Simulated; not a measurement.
# CH₂Al (doublet): PBE, r2SCAN, PBE0, B3LYP, wB97M-V, B2PLYP, RPA-PBE over vertical spin and charge gaps, cc-pVTZ, part 2 of 3

Gaussian basis; cc-pVTZ, all electrons in the functionals, frozen cores in the correlation of double hybrids and RPA. Earlier steps stand in the parts before.

### Step 16. B3LYP, charge 1, singlet

in.yaml

```yaml
crystal:
  periodic: [false, false, false]
  atoms:
    - {symbol: Al, position_ang: [0.000000, -0.107766, 0.567543]}
    - {symbol: C, position_ang: [0.000000, 0.196499, -1.243154]}
    - {symbol: H, position_ang: [0.000000, 0.856616, 1.824835]}
    - {symbol: H, position_ang: [0.000000, -0.313339, -2.203862]}
basis:
  gaussian: {orbitals: cc-pVTZ}
total_charge: 1
magnetization: {spin_polarized: true, initial_magnetization: 0}
hamiltonian: {xc: {name: B3LYP}}
```

The run is started by

```bash
> dft run in.yaml --threads 1 --pin off --events-out ev --progress --plain --max-ram 2816MiB --backend cpu
```

Output (excerpt; [...] marks lines left out):

```text
Functional definition: B3LYP
  name "B3LYP"
  cite "Stephens, Devlin, Chabalowski & Frisch, J. Phys. Chem. 98, 11623 (1994) doi:10.1021/j100096a001"
  cite "Becke, Phys. Rev. A 38, 3098 (1988) doi:10.1103/PhysRevA.38.3098"
  cite "Lee, Yang & Parr, Phys. Rev. B 37, 785 (1988) doi:10.1103/PhysRevB.37.785"
  cite "Vosko, Wilk & Nusair, Can. J. Phys. 58, 1200 (1980) doi:10.1139/p80-159"
[...]
569 factors; their error is unknown
[...]
mean field -7655.09301281 eV, -281.3194794125 hartree, gradient 9.1e-6 eV, S^2 0.953146; 9 other end points of the search recorded, 0 dependent functions left out
reference -7655.09322791 eV, -281.3194873172 hartree; 10, 10 occupied and 82, 82 virtual orbitals, 569 factors
Total energy: -7655.09322791 eV, -281.3194873172 hartree
```

Run time: 10 s. Hardware: 1 thread of AMD EPYC 7R13, shared host.

From the report: ⟨S²⟩ of the determinant 0.953 (pure singlet: 0.00). The determinant is far from a pure spin state, so its energy mixes those of several spin states (harmless only where they are near-degenerate, as at dissociation).

From charge 0, doublet: +8.280 eV.

### Step 17. B3LYP, charge 1, triplet

in.yaml: that of step 16 with these lines changed.

```diff
@@ -10,3 +10,3 @@
 total_charge: 1
-magnetization: {spin_polarized: true, initial_magnetization: 0}
+magnetization: {spin_polarized: true, initial_magnetization: 2}
 hamiltonian: {xc: {name: B3LYP}}
```

The run is started by

```bash
> dft run in.yaml --threads 2 --pin off --events-out ev --progress --plain --max-ram 16896MiB --backend cuda --devices 0, --max-vram 18GiB
```

Output (excerpt; [...] marks lines left out):

```text
Functional definition: B3LYP
  name "B3LYP"
  cite "Stephens, Devlin, Chabalowski & Frisch, J. Phys. Chem. 98, 11623 (1994) doi:10.1021/j100096a001"
  cite "Becke, Phys. Rev. A 38, 3098 (1988) doi:10.1103/PhysRevA.38.3098"
  cite "Lee, Yang & Parr, Phys. Rev. B 37, 785 (1988) doi:10.1103/PhysRevB.37.785"
  cite "Vosko, Wilk & Nusair, Can. J. Phys. 58, 1200 (1980) doi:10.1139/p80-159"
[...]
569 factors; their error is unknown
[...]
mean field -7655.39043195 eV, -281.3304093640 hartree, gradient 4.0e-5 eV, S^2 2.005057; 0 other end points of the search recorded, 0 dependent functions left out
reference -7655.39064889 eV, -281.3304173366 hartree; 11, 9 occupied and 81, 83 virtual orbitals, 569 factors
Total energy: -7655.39064889 eV, -281.3304173366 hartree
```

Run time: 1.8 s. Hardware: 1 × H100 (card shared with other runs) with 2 threads of AMD EPYC 7R13, shared host; peak host memory 0.81 GiB.

From the report: ⟨S²⟩ of the determinant 2.005 (pure triplet: 2.00).

From charge 0, doublet: +7.983 eV.

### Step 18. wB97M-V, charge 0, doublet

in.yaml: that of step 17 with these lines changed.

```diff
@@ -9,4 +9,4 @@
   gaussian: {orbitals: cc-pVTZ}
-total_charge: 1
-magnetization: {spin_polarized: true, initial_magnetization: 2}
-hamiltonian: {xc: {name: B3LYP}}
+magnetization: {spin_polarized: true, initial_magnetization: 1}
+hamiltonian: {xc: {name: wB97M-V}}
+output: {orbitals: {seedname: orbitals}}
```

Launched as before.

Output (excerpt; [...] marks lines left out):

```text
Functional definition: wB97M-V
  name "wB97M-V"
  cite "Mardirossian & Head-Gordon, J. Chem. Phys. 144, 214110 (2016) doi:10.1063/1.4952647"
  cite "Becke, J. Chem. Phys. 107, 8554 (1997) doi:10.1063/1.475007"
  cite "Vydrov & Van Voorhis, J. Chem. Phys. 133, 244103 (2010) doi:10.1063/1.3521275"
  # Of w^i u^j: cxij and so on, Table III.
[...]
  gx(w, u) = 1 - cx + cx01*u + cx10*w
[...]
      + integral(e_c_pw_mod_opposite_spin*gos(b97_w_opposite, b97_u_opposite)) + vv10(b, c)
557 factors; their error is unknown
144 factors; integrals over basis functions are off by at most 3.1e-5 eV
[...]
mean field -7661.46759650 eV, -281.5537410421 hartree, gradient 3.7e-5 eV, S^2 1.000130; 3 other end points of the search recorded, 0 dependent functions left out
reference -7661.46763765 eV, -281.5537425542 hartree; 11, 10 occupied and 81, 82 virtual orbitals, 557 factors
Total energy: -7661.46763765 eV, -281.5537425542 hartree
```

Run time: 18 s. Hardware: 1 × H100 (card shared with other runs) with 2 threads of AMD EPYC 7R13, shared host; peak host memory 0.87 GiB.

From the report: ⟨S²⟩ of the determinant 1.000 (pure doublet: 0.75).

### Step 19. wB97M-V, charge 0, quartet

in.yaml: that of step 18 with these lines changed.

```diff
@@ -9,3 +9,3 @@
   gaussian: {orbitals: cc-pVTZ}
-magnetization: {spin_polarized: true, initial_magnetization: 1}
+magnetization: {spin_polarized: true, initial_magnetization: 3}
 hamiltonian: {xc: {name: wB97M-V}}
```

The command is unchanged.

Output (excerpt; [...] marks lines left out):

```text
Functional definition: wB97M-V
  name "wB97M-V"
  cite "Mardirossian & Head-Gordon, J. Chem. Phys. 144, 214110 (2016) doi:10.1063/1.4952647"
  cite "Becke, J. Chem. Phys. 107, 8554 (1997) doi:10.1063/1.475007"
  cite "Vydrov & Van Voorhis, J. Chem. Phys. 133, 244103 (2010) doi:10.1063/1.3521275"
  # Of w^i u^j: cxij and so on, Table III.
[...]
  gx(w, u) = 1 - cx + cx01*u + cx10*w
[...]
      + integral(e_c_pw_mod_opposite_spin*gos(b97_w_opposite, b97_u_opposite)) + vv10(b, c)
557 factors; their error is unknown
144 factors; integrals over basis functions are off by at most 3.1e-5 eV
[...]
mean field -7660.43545883 eV, -281.5158106824 hartree, gradient 2.5e-5 eV, S^2 3.755621; 0 other end points of the search recorded, 0 dependent functions left out
reference -7660.43549865 eV, -281.5158121455 hartree; 12, 9 occupied and 80, 83 virtual orbitals, 557 factors
Total energy: -7660.43549865 eV, -281.5158121455 hartree
```

Run time: 8 s. Hardware: 1 × H100 (card shared with other runs) with 2 threads of AMD EPYC 7R13, shared host; peak host memory 0.85 GiB.

From the report: ⟨S²⟩ of the determinant 3.756 (pure quartet: 3.75).

From charge 0, doublet: +1.032 eV.

### Step 20. wB97M-V, charge 1, singlet

in.yaml: that of step 19 with these lines changed.

```diff
@@ -9,4 +9,5 @@
   gaussian: {orbitals: cc-pVTZ}
-magnetization: {spin_polarized: true, initial_magnetization: 3}
+total_charge: 1
+magnetization: {spin_polarized: true, initial_magnetization: 0}
 hamiltonian: {xc: {name: wB97M-V}}
-output: {orbitals: {seedname: orbitals}}
+output: {forces: true, orbitals: {seedname: orbitals}}
```

The run is started by

```bash
> dft run in.yaml --threads 1 --pin off --events-out ev --progress --plain --max-ram 2816MiB --backend cpu
```

Output:

```text
Functional definition: wB97M-V
  name "wB97M-V"
  cite "Mardirossian & Head-Gordon, J. Chem. Phys. 144, 214110 (2016) doi:10.1063/1.4952647"
  cite "Becke, J. Chem. Phys. 107, 8554 (1997) doi:10.1063/1.475007"
  cite "Vydrov & Van Voorhis, J. Chem. Phys. 133, 244103 (2010) doi:10.1063/1.3521275"
  # Of w^i u^j: cxij and so on, Table III.
  parameter omega = 0.3/bohr
  parameter cx = 0.15
  parameter cx01 = 1.007
  parameter cx10 = 0.259
  parameter css00 = 0.443
  parameter css04 = -1.437
  parameter css10 = -4.535
  parameter css20 = -3.390
  parameter css43 = 4.278
  parameter cos00 = 1.000
  parameter cos10 = 1.358
  parameter cos20 = 2.924
  parameter cos21 = -8.812
  parameter cos60 = -1.390
  parameter cos61 = 9.142
  parameter b = 6.0
  parameter c = 0.01
  gx(w, u) = 1 - cx + cx01*u + cx10*w
  gss(w, u) = css00 + css04*u^4 + css10*w + css20*w^2 + css43*w^4*u^3
  gos(w, u) = cos00 + cos10*w + (cos20 + cos21*u)*w^2 + (cos60 + cos61*u)*w^6
  exchange = spin_sum(e_x_unif_sr(omega)*gx(b97_w, b97_u_x)) + cx*exact_x_sr(omega) + exact_x_lr(omega)
  correlation = spin_sum(e_c_pw_mod_same_spin*gss(b97_w, b97_u_same))
      + integral(e_c_pw_mod_opposite_spin*gos(b97_w_opposite, b97_u_opposite)) + vv10(b, c)
557 factors; their error is unknown
144 factors; integrals over basis functions are off by at most 3.1e-5 eV
mean field evaluation 1: about -7648.4246 eV, gradient 2.7e1 eV
mean field evaluation 2: about -7649.2662 eV, gradient 2.4e1 eV
mean field evaluation 4: about -7652.7984 eV, gradient 3.9e-1 eV
mean field evaluation 8: about -7652.8060 eV, gradient 1.0e-1 eV
mean field evaluation 16: about -7652.9012 eV, gradient 6.8e-1 eV
mean field evaluation 32: about -7652.7521 eV, gradient 6.5e-1 eV
mean field evaluation 64: about -7652.8101 eV, gradient 5.3e0 eV
mean field -7653.22798059 eV, -281.2509407425 hartree, gradient 3.9e-6 eV, S^2 0.924707; 7 other end points of the search recorded, 0 dependent functions left out
the calculation of the forces begins
reference -7653.22802403 eV, -281.2509423390 hartree; 10, 10 occupied and 82, 82 virtual orbitals, 557 factors
Total energy: -7653.22802403 eV, -281.2509423390 hartree
Atom 0 at     0.000000    -0.107766     0.567543 Å, force     0.000000     1.318426     1.106996 eV/Å
Atom 1 at     0.000000     0.196499    -1.243154 Å, force    -0.000000    -0.904392    -0.952956 eV/Å
Atom 2 at     0.000000     0.856616     1.824835 Å, force     0.000000    -0.788519    -0.114008 eV/Å
Atom 3 at     0.000000    -0.313339    -2.203862 Å, force     0.000000     0.374486    -0.040032 eV/Å
Dipole moment:     0.000000    -0.412128     0.229940 e Å
```

Wall time 23 s (1 thread of AMD EPYC 7R13, shared host); peak memory 0.32 GiB.

From the report: ⟨S²⟩ of the determinant 0.925 (pure singlet: 0.00). The determinant is far from a pure spin state, so its energy mixes those of several spin states (harmless only where they are near-degenerate, as at dissociation).

From charge 0, doublet: +8.240 eV.

### Step 21. wB97M-V, charge 1, triplet

in.yaml: that of step 20 with these lines changed.

```diff
@@ -10,4 +10,4 @@
 total_charge: 1
-magnetization: {spin_polarized: true, initial_magnetization: 0}
+magnetization: {spin_polarized: true, initial_magnetization: 2}
 hamiltonian: {xc: {name: wB97M-V}}
-output: {forces: true, orbitals: {seedname: orbitals}}
+output: {orbitals: {seedname: orbitals}}
```

The run is started by

```bash
> dft run in.yaml --threads 2 --pin off --events-out ev --progress --plain --max-ram 16896MiB --backend cuda --devices 0, --max-vram 18GiB
```

Output (excerpt; [...] marks lines left out):

```text
Functional definition: wB97M-V
  name "wB97M-V"
  cite "Mardirossian & Head-Gordon, J. Chem. Phys. 144, 214110 (2016) doi:10.1063/1.4952647"
  cite "Becke, J. Chem. Phys. 107, 8554 (1997) doi:10.1063/1.475007"
  cite "Vydrov & Van Voorhis, J. Chem. Phys. 133, 244103 (2010) doi:10.1063/1.3521275"
  # Of w^i u^j: cxij and so on, Table III.
[...]
  gx(w, u) = 1 - cx + cx01*u + cx10*w
[...]
      + integral(e_c_pw_mod_opposite_spin*gos(b97_w_opposite, b97_u_opposite)) + vv10(b, c)
557 factors; their error is unknown
144 factors; integrals over basis functions are off by at most 3.1e-5 eV
[...]
mean field -7653.72714960 eV, -281.2692848652 hartree, gradient 5.9e-5 eV, S^2 2.004440; 0 other end points of the search recorded, 0 dependent functions left out
reference -7653.72719306 eV, -281.2692864623 hartree; 11, 9 occupied and 81, 83 virtual orbitals, 557 factors
Total energy: -7653.72719306 eV, -281.2692864623 hartree
```

Run time: 2.5 s. Hardware: 1 × H100 (card shared with other runs) with 2 threads of AMD EPYC 7R13, shared host; peak host memory 0.85 GiB.

From the report: ⟨S²⟩ of the determinant 2.004 (pure triplet: 2.00).

From charge 0, doublet: +7.740 eV.

### Step 22. B2PLYP, charge 0, doublet

in.yaml: that of step 21 with these lines changed.

```diff
@@ -9,5 +9,4 @@
   gaussian: {orbitals: cc-pVTZ}
-total_charge: 1
-magnetization: {spin_polarized: true, initial_magnetization: 2}
-hamiltonian: {xc: {name: wB97M-V}}
-output: {orbitals: {seedname: orbitals}}
+magnetization: {spin_polarized: true, initial_magnetization: 1}
+hamiltonian: {xc: {name: B2PLYP}}
+correlation: {electrons: outside_noble_gas}
```

Same command.

Output (excerpt; [...] marks lines left out):

```text
Functional definition: B2PLYP
  name "B2PLYP"
  cite "Grimme, J. Chem. Phys. 124, 034108 (2006) doi:10.1063/1.2148954"
  cite "Becke, Phys. Rev. A 38, 3098 (1988) doi:10.1103/PhysRevA.38.3098"
  cite "Lee, Yang & Parr, Phys. Rev. B 37, 785 (1988) doi:10.1103/PhysRevB.37.785"
[...]
547 factors; integrals over basis functions are off by at most 1.0e-3 eV
[...]
mean field -7656.67153032 eV, -281.3774888609 hartree, gradient 3.7e-6 eV, S^2 1.334213; 6 other end points of the search recorded, 0 dependent functions left out
6 core orbitals not correlated: weight in the atoms' cores, before any rotation towards them, 1.000 or more for the frozen orbitals, at most 0.000 for the correlated occupied ones
reference -7656.67166314 eV, -281.3774937419 hartree; 5, 4 occupied and 81, 82 virtual orbitals, 547 factors
second order -6.17915516 eV of doubles, -0.00000000 eV of singles
Total energy: -7658.34003503 eV, -281.4388052781 hartree
```

Wall time 16 s (1 × H100 (card shared with other runs) with 2 threads of AMD EPYC 7R13, shared host); peak host memory 0.81 GiB.

From the report: ⟨S²⟩ of the determinant 1.334 (pure doublet: 0.75). The determinant is far from a pure spin state, so its energy mixes those of several spin states (harmless only where they are near-degenerate, as at dissociation).

### Step 23. B2PLYP, charge 0, quartet

in.yaml: that of step 22 with these lines changed.

```diff
@@ -9,3 +9,3 @@
   gaussian: {orbitals: cc-pVTZ}
-magnetization: {spin_polarized: true, initial_magnetization: 1}
+magnetization: {spin_polarized: true, initial_magnetization: 3}
 hamiltonian: {xc: {name: B2PLYP}}
```

Same command.

Output (excerpt; [...] marks lines left out):

```text
Functional definition: B2PLYP
  name "B2PLYP"
  cite "Grimme, J. Chem. Phys. 124, 034108 (2006) doi:10.1063/1.2148954"
  cite "Becke, Phys. Rev. A 38, 3098 (1988) doi:10.1103/PhysRevA.38.3098"
  cite "Lee, Yang & Parr, Phys. Rev. B 37, 785 (1988) doi:10.1103/PhysRevB.37.785"
[...]
547 factors; integrals over basis functions are off by at most 1.0e-3 eV
[...]
mean field -7655.91631736 eV, -281.3497352966 hartree, gradient 3.9e-6 eV, S^2 3.761317; 0 other end points of the search recorded, 0 dependent functions left out
6 core orbitals not correlated: weight in the atoms' cores, before any rotation towards them, 1.000 or more for the frozen orbitals, at most 0.000 for the correlated occupied ones
reference -7655.91645068 eV, -281.3497401959 hartree; 6, 3 occupied and 80, 83 virtual orbitals, 547 factors
second order -5.48337617 eV of doubles, -0.00000000 eV of singles
Total energy: -7657.39696224 eV, -281.4041479924 hartree
```

Run time: 4.9 s. Hardware: 1 × H100 (card shared with other runs) with 2 threads of AMD EPYC 7R13, shared host; peak host memory 0.79 GiB.

From the report: ⟨S²⟩ of the determinant 3.761 (pure quartet: 3.75).

From charge 0, doublet: +0.943 eV.

### Step 24. B2PLYP, charge 1, singlet

in.yaml: that of step 23 with these lines changed.

```diff
@@ -9,3 +9,4 @@
   gaussian: {orbitals: cc-pVTZ}
-magnetization: {spin_polarized: true, initial_magnetization: 3}
+total_charge: 1
+magnetization: {spin_polarized: true, initial_magnetization: 0}
 hamiltonian: {xc: {name: B2PLYP}}
```

The run is started by

```bash
> dft run in.yaml --threads 1 --pin off --events-out ev --progress --plain --max-ram 2816MiB --backend cpu
```

Output (excerpt; [...] marks lines left out):

```text
Functional definition: B2PLYP
  name "B2PLYP"
  cite "Grimme, J. Chem. Phys. 124, 034108 (2006) doi:10.1063/1.2148954"
  cite "Becke, Phys. Rev. A 38, 3098 (1988) doi:10.1103/PhysRevA.38.3098"
  cite "Lee, Yang & Parr, Phys. Rev. B 37, 785 (1988) doi:10.1103/PhysRevB.37.785"
[...]
547 factors; integrals over basis functions are off by at most 1.0e-3 eV
[...]
mean field -7648.76014324 eV, -281.0867507484 hartree, gradient 2.2e-6 eV, S^2 0.970821; 7 other end points of the search recorded, 0 dependent functions left out
6 core orbitals not correlated: weight in the atoms' cores, before any rotation towards them, 1.000 or more for the frozen orbitals, at most 0.000 for the correlated occupied ones
reference -7648.76027912 eV, -281.0867557416 hartree; 4, 4 occupied and 82, 82 virtual orbitals, 547 factors
second order -5.46036850 eV of doubles, -0.00000000 eV of singles
Total energy: -7650.23457861 eV, -281.1409352487 hartree
```

Run time: 9.5 s. Hardware: 1 thread of AMD EPYC 7R13, shared host.

From the report: ⟨S²⟩ of the determinant 0.971 (pure singlet: 0.00). The determinant is far from a pure spin state, so its energy mixes those of several spin states (harmless only where they are near-degenerate, as at dissociation).

From charge 0, doublet: +8.105 eV.

### Step 25. B2PLYP, charge 1, triplet

in.yaml: that of step 24 with these lines changed.

```diff
@@ -10,3 +10,3 @@
 total_charge: 1
-magnetization: {spin_polarized: true, initial_magnetization: 0}
+magnetization: {spin_polarized: true, initial_magnetization: 2}
 hamiltonian: {xc: {name: B2PLYP}}
```

The run is started by

```bash
> dft run in.yaml --threads 2 --pin off --events-out ev --progress --plain --max-ram 16896MiB --backend cuda --devices 0, --max-vram 18GiB
```

Output (excerpt; [...] marks lines left out):

```text
Functional definition: B2PLYP
  name "B2PLYP"
  cite "Grimme, J. Chem. Phys. 124, 034108 (2006) doi:10.1063/1.2148954"
  cite "Becke, Phys. Rev. A 38, 3098 (1988) doi:10.1103/PhysRevA.38.3098"
  cite "Lee, Yang & Parr, Phys. Rev. B 37, 785 (1988) doi:10.1103/PhysRevB.37.785"
[...]
547 factors; integrals over basis functions are off by at most 1.0e-3 eV
[...]
mean field -7649.13719624 eV, -281.1006071904 hartree, gradient 6.1e-6 eV, S^2 2.008163; 0 other end points of the search recorded, 0 dependent functions left out
6 core orbitals not correlated: weight in the atoms' cores, before any rotation towards them, 1.000 or more for the frozen orbitals, at most 0.000 for the correlated occupied ones
reference -7649.13733309 eV, -281.1006122195 hartree; 5, 3 occupied and 81, 83 virtual orbitals, 547 factors
second order -5.35744840 eV of doubles, -0.00000000 eV of singles
Total energy: -7650.58384416 eV, -281.1537705208 hartree
```

Wall time 2.4 s (1 × H100 (card shared with other runs) with 2 threads of AMD EPYC 7R13, shared host); peak host memory 0.8 GiB.

From the report: ⟨S²⟩ of the determinant 2.008 (pure triplet: 2.00).

From charge 0, doublet: +7.756 eV.

### Step 26. RPA-PBE, charge 0, doublet

in.yaml: that of step 25 with these lines changed.

```diff
@@ -9,5 +9,4 @@
   gaussian: {orbitals: cc-pVTZ}
-total_charge: 1
-magnetization: {spin_polarized: true, initial_magnetization: 2}
-hamiltonian: {xc: {name: B2PLYP}}
-correlation: {electrons: outside_noble_gas}
+magnetization: {spin_polarized: true, initial_magnetization: 1}
+hamiltonian: {xc: {name: PBE}}
+correlation: {method: rpa, electrons: outside_noble_gas}
```

Launched as before.

Output (excerpt; [...] marks lines left out):

```text
Functional definition: PBE
  name "PBE"
  cite "Perdew, Burke & Ernzerhof, Phys. Rev. Lett. 77, 3865 (1996) doi:10.1103/PhysRevLett.77.3865"
  parent pbe
[...]
547 factors; integrals over basis functions are off by at most 1.0e-3 eV
[...]
mean field -7657.42837387 eV, -281.4053023485 hartree, gradient 7.3e-6 eV, S^2 0.854531; 7 other end points of the search recorded, 0 dependent functions left out
6 core orbitals not correlated: weight in the atoms' cores, before any rotation towards them, 1.000 or more for the frozen orbitals, at most 0.000 for the correlated occupied ones
reference -7640.98654786 eV, -280.8010763872 hartree; 5, 4 occupied and 81, 82 virtual orbitals, 547 factors
Total energy: -7652.08378595 eV, -281.2088923648 hartree
```

It took 12 s on 1 × H100 (card shared with other runs) with 2 threads of AMD EPYC 7R13, shared host; peak host memory 0.9 GiB.

From the report: ⟨S²⟩ of the determinant 0.855 (pure doublet: 0.75).

### Step 27. RPA-PBE, charge 0, quartet

in.yaml: that of step 26 with these lines changed.

```diff
@@ -9,3 +9,3 @@
   gaussian: {orbitals: cc-pVTZ}
-magnetization: {spin_polarized: true, initial_magnetization: 1}
+magnetization: {spin_polarized: true, initial_magnetization: 3}
 hamiltonian: {xc: {name: PBE}}
```

Same command.

Output (excerpt; [...] marks lines left out):

```text
Functional definition: PBE
  name "PBE"
  cite "Perdew, Burke & Ernzerhof, Phys. Rev. Lett. 77, 3865 (1996) doi:10.1103/PhysRevLett.77.3865"
  parent pbe
[...]
547 factors; integrals over basis functions are off by at most 1.0e-3 eV
[...]
mean field -7656.25388395 eV, -281.3621406400 hartree, gradient 3.6e-6 eV, S^2 3.756602; 1 other end points of the search recorded, 0 dependent functions left out
6 core orbitals not correlated: weight in the atoms' cores, before any rotation towards them, 1.000 or more for the frozen orbitals, at most 0.000 for the correlated occupied ones
reference -7641.43280297 eV, -280.8174759599 hartree; 6, 3 occupied and 80, 83 virtual orbitals, 547 factors
Total energy: -7650.99194248 eV, -281.1687678574 hartree
```

Wall time 4.9 s (1 × H100 (card shared with other runs) with 2 threads of AMD EPYC 7R13, shared host); peak host memory 0.9 GiB.

From the report: ⟨S²⟩ of the determinant 3.757 (pure quartet: 3.75).

From charge 0, doublet: +1.092 eV.

[end of part 2 of 3]
